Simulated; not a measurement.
# SiC (triplet): one geometry, many settings at distance Si1–C2 = 1.525 Å

Aim: run SiC (triplet) at one geometry under a spread of methods and options, and see what each costs and gives.

The runs use an electronic-structure code, Gaussian basis; the settings change from run to run.

25 further runs of the same task are left out: 3 for a known fault of the program, 21 that didn't finish, 1 set aside as unsound or not needed.

**1. The geometry**

The geometry derives from a PBE0/def2-TZVP stationary point (not a proven minimum). One bond is set to the value named and the two fragments are kept rigid.

2 atoms, charge 0, spin multiplicity 3.

Atoms are counted from 1 here; the program's logs count them from 0.

Bond lengths: Si1–C2 1.525 Å.

**2. MRCISD+Q(6,4)/6-31G**

in.yaml

```yaml
crystal:
  periodic: [false, false, false]
  atoms:
    - {symbol: Si, position_ang: [0.000000, 0.000000, 0.000000]}
    - {symbol: C, position_ang: [0.000000, 0.000000, 1.525000]}
basis:
  gaussian: {orbitals: 6-31G}
magnetization: {spin_polarized: false, initial_magnetization: 2}
correlation: {method: fic_mrcisd_q, electrons: valence, active_space: {window: {electrons: 6, orbitals: 4}, states: [{multiplicity: 3, weights: [1, 1]}]}}
```

Run with:

```console
dft run in.yaml --threads 1 --pin off --events-out ev --progress --plain --max-ram 2393MiB
```

The log of the run (excerpt; [...] marks lines left out):

```text
Functional definition: HF
  name "HF"
  cite "Fock, Z. Phys. 61, 126 (1930) doi:10.1007/BF01340294"
  parent pbe
[...]
457 factors; integrals over basis functions are off by at most 5.4e-8 eV
[...]
mean field -8884.86216499 eV, -326.5126621877 hartree, gradient 7.0e-6 eV, S^2 2.000000; 12 other end points of the search recorded, 0 dependent functions left out
reference -8884.86216499 eV, -326.5126621877 hartree; 11, 9 occupied and 11, 13 virtual orbitals, 457 factors
state -8884.78056348 eV, -326.5096633873 hartree
state -8884.78056348 eV, -326.5096633872 hartree
contracted CI cycle   1: correlation 0.00000000 eV, 0.0000000000 hartree, residual 1.15e1 eV
contracted CI cycle   2: correlation -2.83492505 eV, -0.1041815738 hartree, residual 2.65e0 eV
contracted CI cycle   3: correlation -3.05009286 eV, -0.1120888451 hartree, residual 1.09e0 eV
contracted CI cycle   4: correlation -3.08565365 eV, -0.1133956803 hartree, residual 4.14e-1 eV
contracted CI cycle   5: correlation -3.09136406 eV, -0.1136055337 hartree, residual 1.49e-1 eV
contracted CI cycle   6: correlation -3.09203865 eV, -0.1136303244 hartree, residual 4.94e-2 eV
contracted CI cycle   7: correlation -3.09211481 eV, -0.1136331235 hartree, residual 1.56e-2 eV
contracted CI cycle   8: correlation -3.09212192 eV, -0.1136333846 hartree, residual 4.67e-3 eV
contracted CI cycle   9: correlation -3.09212249 eV, -0.1136334057 hartree, residual 1.19e-3 eV
contracted CI cycle  10: correlation -3.09212253 eV, -0.1136334071 hartree, residual 3.66e-4 eV
contracted CI cycle   1: correlation 0.00000000 eV, 0.0000000000 hartree, residual 1.15e1 eV
contracted CI cycle   2: correlation -2.83492504 eV, -0.1041815738 hartree, residual 2.65e0 eV
contracted CI cycle   3: correlation -3.05009286 eV, -0.1120888450 hartree, residual 1.09e0 eV
contracted CI cycle   4: correlation -3.08565365 eV, -0.1133956802 hartree, residual 4.14e-1 eV
contracted CI cycle   5: correlation -3.09136406 eV, -0.1136055337 hartree, residual 1.49e-1 eV
contracted CI cycle   6: correlation -3.09203864 eV, -0.1136303243 hartree, residual 4.94e-2 eV
contracted CI cycle   7: correlation -3.09211481 eV, -0.1136331235 hartree, residual 1.56e-2 eV
contracted CI cycle   8: correlation -3.09212192 eV, -0.1136333846 hartree, residual 4.67e-3 eV
contracted CI cycle   9: correlation -3.09212249 eV, -0.1136334056 hartree, residual 1.19e-3 eV
contracted CI cycle  10: correlation -3.09212253 eV, -0.1136334070 hartree, residual 3.66e-4 eV
state -8884.78056348 eV, -326.5096633873 hartree; corrected -8888.21616692 eV, -326.6359194850 hartree
state -8884.78056348 eV, -326.5096633872 hartree; corrected -8888.21616692 eV, -326.6359194849 hartree
WARN: 1 active orbitals are nearly empty or full. The corrections depend on them more than the energy does, and are more stable in an active space without them
Total energy: -8888.21616692 eV, -326.6359194849 hartree
```

It took 0.87 s on 1 thread of Arm Neoverse V1, shared host.

From the report: 4 determinants; active occupations (of the averaged states) 2.00, 1.50, 1.50, 1.00. The report marks this result as in doubt.

**3. NEVPT2(4,6)/6-31++G****

in.yaml

```yaml
crystal:
  periodic: [false, false, false]
  atoms:
    - {symbol: Si, position_ang: [0.000000, 0.000000, 0.000000]}
    - {symbol: C, position_ang: [0.000000, 0.000000, 1.525000]}
basis:
  gaussian: {orbitals: "6-31++G**"}
magnetization: {spin_polarized: false, initial_magnetization: 2}
hamiltonian: {pseudopotentials: {relativity: scalar}}
correlation: {method: sc_nevpt2, electrons: outside_noble_gas, active_space: {window: {electrons: 4, orbitals: 6}, states: [{multiplicity: 3, weights: [1, 1, 1, 1]}, {multiplicity: 5, weights: [1]}]}}
accuracy: high
output: {forces: true}
```

The command is unchanged.

The log of the run (excerpt; [...] marks lines left out):

```text
Functional definition: HF
  name "HF"
  cite "Fock, Z. Phys. 61, 126 (1930) doi:10.1007/BF01340294"
  parent pbe
[...]
701 factors; integrals over basis functions are off by at most 3.8e-9 eV
[...]
mean field -8901.47141219 eV, -327.1230407640 hartree, gradient 3.1e-8 eV, S^2 2.000000; 12 other end points of the search recorded, 0 dependent functions left out
reference -8901.47141219 eV, -327.1230407640 hartree; 11, 9 occupied and 31, 33 virtual orbitals, 701 factors
state -8902.46310342 eV, -327.1594847444 hartree
state -8902.39715065 eV, -327.1570610250 hartree
state -8901.33034668 eV, -327.1178567022 hartree
state -8897.47453785 eV, -326.9761583413 hartree
state -8902.46310342 eV, -327.1594847444 hartree; corrected -8905.88373707 eV, -327.2851907126 hartree
state -8902.39715065 eV, -327.1570610250 hartree; corrected -8905.86785632 eV, -327.2846071057 hartree
state -8901.33034668 eV, -327.1178567022 hartree; corrected -8904.73306180 eV, -327.2429041761 hartree
state -8897.47453785 eV, -326.9761583413 hartree; corrected -8901.01709883 eV, -327.1063450559 hartree
state -8899.10221607 eV, -327.0359744124 hartree
state -8899.10221607 eV, -327.0359744124 hartree; corrected -8902.32277828 eV, -327.1543278906 hartree
[...]
Total energy: -8903.96490646 eV, -327.2146749882 hartree
Relativity: scalar
Atom 0 at     0.000000     0.000000     0.000000 Å, force     0.000000    -0.000000   -13.583108 eV/Å
Atom 1 at     0.000000     0.000000     1.525000 Å, force    -0.000000     0.000000    13.583108 eV/Å
Dipole moment:    -0.000000    -0.000000    -0.075669 e Å
```

Wall time 4.5 s (1 thread of Arm Neoverse V1, shared host).

From the report: 112 determinants; active occupations (of the averaged states) 1.20, 1.18, 1.14, 0.40, 0.07, 0.01.

**4. MRCISD+Q(2,3)/6-31G**

in.yaml

```yaml
crystal:
  periodic: [false, false, false]
  atoms:
    - {symbol: Si, position_ang: [0.000000, 0.000000, 0.000000]}
    - {symbol: C, position_ang: [0.000000, 0.000000, 1.525000]}
basis:
  gaussian: {orbitals: 6-31G}
magnetization: {spin_polarized: false, initial_magnetization: 2}
correlation: {method: fic_mrcisd_q, electrons: all, active_space: {window: {electrons: 2, orbitals: 3}}}
accuracy: high
scf: {lower_state_search: full}
```

The command is unchanged.

The log of the run (excerpt; [...] marks lines left out):

```text
Functional definition: HF
  name "HF"
  cite "Fock, Z. Phys. 61, 126 (1930) doi:10.1007/BF01340294"
  parent pbe
[...]
466 factors; integrals over basis functions are off by at most 2.6e-9 eV
[...]
mean field -8884.86216501 eV, -326.5126621881 hartree, gradient 2.6e-8 eV, S^2 2.000000; 17 other end points of the search recorded, 0 dependent functions left out
reference -8884.86216501 eV, -326.5126621881 hartree; 11, 9 occupied and 11, 13 virtual orbitals, 466 factors
state -8884.86216501 eV, -326.5126621881 hartree
contracted CI cycle   1: correlation 0.00000000 eV, 0.0000000000 hartree, residual 1.30e1 eV
contracted CI cycle   2: correlation -2.93354913 eV, -0.1078059422 hartree, residual 2.59e0 eV
contracted CI cycle   3: correlation -3.14580976 eV, -0.1156063762 hartree, residual 1.11e0 eV
contracted CI cycle   4: correlation -3.17785721 eV, -0.1167840983 hartree, residual 4.37e-1 eV
[...]
contracted CI cycle  10: correlation -3.18699983 eV, -0.1171200834 hartree, residual 1.20e-3 eV
contracted CI cycle  11: correlation -3.18699986 eV, -0.1171200847 hartree, residual 4.65e-4 eV
contracted CI cycle  12: correlation -3.18699987 eV, -0.1171200850 hartree, residual 2.42e-4 eV
contracted CI cycle  13: correlation -3.18699987 eV, -0.1171200851 hartree, residual 1.01e-4 eV
contracted CI cycle  14: correlation -3.18699987 eV, -0.1171200851 hartree, residual 4.25e-5 eV
contracted CI cycle  15: correlation -3.18699987 eV, -0.1171200851 hartree, residual 1.93e-5 eV
contracted CI cycle  16: correlation -3.18699987 eV, -0.1171200851 hartree, residual 6.94e-6 eV
contracted CI cycle  17: correlation -3.18699987 eV, -0.1171200851 hartree, residual 1.90e-6 eV
contracted CI cycle  18: correlation -3.18699987 eV, -0.1171200851 hartree, residual 5.15e-7 eV
state -8884.86216501 eV, -326.5126621881 hartree; corrected -8888.42469930 eV, -326.6435829087 hartree
WARN: 1 active orbitals are nearly empty or full. The corrections depend on them more than the energy does, and are more stable in an active space without them
Total energy: -8888.42469930 eV, -326.6435829087 hartree
```

It took 1.4 s on 1 thread of Arm Neoverse V1, shared host.

From the report: 4 determinants; active occupations 1.00, 1.00, 0.00. The report marks this result as in doubt.

**5. BCCD on UHF/6-31G**

in.yaml

```yaml
crystal:
  periodic: [false, false, false]
  atoms:
    - {symbol: Si, position_ang: [0.000000, 0.000000, 0.000000]}
    - {symbol: C, position_ang: [0.000000, 0.000000, 1.525000]}
basis:
  gaussian: {orbitals: 6-31G}
magnetization: {spin_polarized: true, initial_magnetization: 2}
hamiltonian: {pseudopotentials: {relativity: scalar}}
correlation: {method: bccd, electrons: outside_noble_gas, diis_vectors: 12}
```

Launched as before.

The log of the run (excerpt; [...] marks lines left out):

```text
Functional definition: HF
  name "HF"
  cite "Fock, Z. Phys. 61, 126 (1930) doi:10.1007/BF01340294"
  parent pbe
[...]
270 factors; integrals over basis functions are off by at most 7.6e-5 eV
[...]
mean field -8900.43768284 eV, -327.0850519110 hartree, gradient 2.7e-6 eV, S^2 2.301717; 12 other end points of the search recorded, 0 dependent functions left out
determinant -8900.43768284 eV, -327.0850519110 hartree, with singles and doubles -8903.40601723 eV, -327.1941361878 hartree
determinant -8898.85979993 eV, -327.0270657835 hartree, with singles and doubles -8901.68154340 eV, -327.1307629435 hartree
determinant -8898.00388308 eV, -326.9956114197 hartree, with singles and doubles -8901.94271976 eV, -327.1403609977 hartree
determinant -8897.70100486 eV, -326.9844808502 hartree, with singles and doubles -8901.97095810 eV, -327.1413987376 hartree
6 core orbitals not correlated: weight in the atoms' cores, before any rotation towards them, 1.000 or more for the frozen orbitals, at most 0.000 for the correlated occupied ones
reference -8900.43768284 eV, -327.0850519110 hartree; 5, 3 occupied and 11, 13 virtual orbitals, 270 factors
second order -2.08654285 eV of doubles, -0.00000000 eV of singles
cycle   1  -2.96335383 eV  change    5.0e-3 eV  update   3.6e-2
[...]
cycle  13  -2.94535458 eV  change    2.2e-6 eV  update   4.7e-6
WARN: the results are in doubt because among natural orbitals full CI differs from the method by -0.107 eV
Total energy: -8903.38303742 eV, -327.1932916955 hartree
Relativity: scalar
In doubt: among natural orbitals full CI differs from the method by -0.107 eV
```

Wall time 1.1 s (1 thread of Arm Neoverse V1, shared host).

From the report: ⟨S²⟩ of the determinant 2.302 (pure triplet: 2.00); correlation -2.9454 eV; largest double amplitude 0.12. The program marks this result as in doubt; its last lines say why.

**6. MP2 on ROHF/def2-mTZVP**

in.yaml

```yaml
crystal:
  periodic: [false, false, false]
  atoms:
    - {symbol: Si, position_ang: [0.000000, 0.000000, 0.000000]}
    - {symbol: C, position_ang: [0.000000, 0.000000, 1.525000]}
basis:
  gaussian: {orbitals: def2-mTZVP}
magnetization: {spin_polarized: false, initial_magnetization: 2}
correlation: {method: mp2, electrons: outside_noble_gas}
```

The command is unchanged.

The log of the run (excerpt; [...] marks lines left out):

```text
Functional definition: HF
  name "HF"
  cite "Fock, Z. Phys. 61, 126 (1930) doi:10.1007/BF01340294"
  parent pbe
[...]
356 factors; integrals over basis functions are off by at most 9.8e-4 eV
[...]
mean field -8886.94633023 eV, -326.5892538475 hartree, gradient 2.4e-6 eV, S^2 2.000000; 8 other end points of the search recorded, 0 dependent functions left out
[...]
6 core orbitals not correlated: weight in the atoms' cores, before any rotation towards them, 1.000 or more for the frozen orbitals, at most 0.000 for the correlated occupied ones
reference -8886.94633023 eV, -326.5892538475 hartree; 5, 3 occupied and 30, 32 virtual orbitals, 356 factors
second order -4.16446044 eV of doubles, -0.06912361 eV of singles
Total energy: -8891.17991428 eV, -326.7448351916 hartree
```

It took 0.84 s on 1 thread of Arm Neoverse V1, shared host.

**7. CCSDT(Q)/B on UHF/6-31G**

in.yaml

```yaml
crystal:
  periodic: [false, false, false]
  atoms:
    - {symbol: Si, position_ang: [0.000000, 0.000000, 0.000000]}
    - {symbol: C, position_ang: [0.000000, 0.000000, 1.525000]}
basis:
  gaussian: {orbitals: 6-31G}
magnetization: {spin_polarized: true, initial_magnetization: 2}
hamiltonian: {pseudopotentials: {relativity: none}}
correlation: {method: ccsdt_q_b, electrons: all, diis_vectors: 4}
```

Launched as before.

The log of the run (excerpt; [...] marks lines left out):

```text
Functional definition: HF
  name "HF"
  cite "Fock, Z. Phys. 61, 126 (1930) doi:10.1007/BF01340294"
  parent pbe
[...]
457 factors; integrals over basis functions are off by at most 5.4e-8 eV
[...]
mean field -8885.20551247 eV, -326.5252799748 hartree, gradient 1.7e-6 eV, S^2 2.301232; 12 other end points of the search recorded, 0 dependent functions left out
determinant -8885.20551247 eV, -326.5252799748 hartree, with singles and doubles -8888.29282341 eV, -326.6387365591 hartree
determinant -8883.61778011 eV, -326.4669318866 hartree, with singles and doubles -8886.55996923 eV, -326.5750553426 hartree
determinant -8882.79297479 eV, -326.4366208502 hartree, with singles and doubles -8886.84324006 eV, -326.5854653534 hartree
determinant -8882.49486002 eV, -326.4256653343 hartree, with singles and doubles -8886.87311774 eV, -326.5865633382 hartree
reference -8885.20551247 eV, -326.5252799748 hartree; 11, 9 occupied and 11, 13 virtual orbitals, 457 factors
second order -2.21676760 eV of doubles, -0.00000000 eV of singles
cycle   1  -2.54309664 eV  change   -3.3e-1 eV  update   9.2e-2
[...]
cycle  21  -3.23319524 eV  change   -5.5e-7 eV  update   5.7e-7
perturbative correction -0.01461974 eV, -0.0005372654 hartree
Total energy: -8888.45332745 eV, -326.6446349739 hartree
```

Run time: 14 s. Hardware: 1 thread of Arm Neoverse V1, shared host; peak memory 0.42 GiB.

From the report: ⟨S²⟩ of the determinant 2.301 (pure triplet: 2.00); correlation -3.2478 eV; T1 0.049; largest double amplitude 0.14.

**8. The runs in one table**

 † marks a result that the program doubts.

```csv
level,correlated,functions,energy (eV),time
"MRCISD+Q(6,4)/6-31G (mean of several states) †",valence,22,-8888.2162,0.87 s
"NEVPT2(4,6)/6-31++G** (mean of several states, relativity set)",outside noble gas,42,-8903.9649,4.5 s
"MRCISD+Q(2,3)/6-31G †",all,22,-8888.4247,1.4 s
BCCD on UHF/6-31G (relativity set) †,outside noble gas,22,-8903.3830,1.1 s
MP2 on ROHF/def2-mTZVP,outside noble gas,41,-8891.1799,0.84 s
CCSDT(Q)/B on UHF/6-31G,all,22,-8888.4533,14 s
```

**9. What came out**

```
quantity                           value
    runs                               6
quickest  MP2 on ROHF/def2-mTZVP, 0.84 s
 slowest   CCSDT(Q)/B on UHF/6-31G, 14 s
```

What this shows: Total energies in different bases, with other cores or another treatment of relativity can't be set against each other. CCSDT(Q)/B on UHF/6-31G took 17 times as long as MP2 on ROHF/def2-mTZVP; the jobs differ in more than the method.
